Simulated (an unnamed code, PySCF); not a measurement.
For zinc-blende BAs, PBEsol in the unnamed code (PAW) gives:

- equilibrium lattice constant a = 4.768 Å
- bulk modulus = 140 GPa
- cohesive energy = 5.08 eV/atom

Problem. What does CCSD (GTH pseudopotentials, Gaussian basis; PySCF) give for the same quantities?

Solution. 
- lattice constant a: 4.759 Å (falls by 0.2 %)
- bulk modulus: 146 GPa (increases by 4.3 %)
- cohesive energy: 4.32 eV/atom (shrinks by 0.76 eV/atom)

For comparison: lattice constant a 4.777 Å (measured, room temperature, no zero-point or thermal correction; as tabulated in Lucero et al. (2012), arXiv:1111.4515); bulk modulus 142 GPa (measured, temperature not stated, no zero-point or thermal correction; as tabulated in PMC11618452 (zinc blende boron arsenide), quoting Tian et al.).

Changes are worked out from the printed values. The CCSD values use local natural orbitals with an MP2 correction, and are extrapolated from k-meshes of at most 4×4×4 and double- and triple-zeta bases, so the small change in the lattice constant may lie within their numerical uncertainty.

Unless a cell is named, each level is at its own relaxed cell (PBEsol 13.55, CCSD 13.47 Å³/atom).

The unnamed code's density-functional and Hartree–Fock values are scalar-relativistic unless marked +SOC, with PAW data made under PBE.

The unnamed code is a first-principles code.
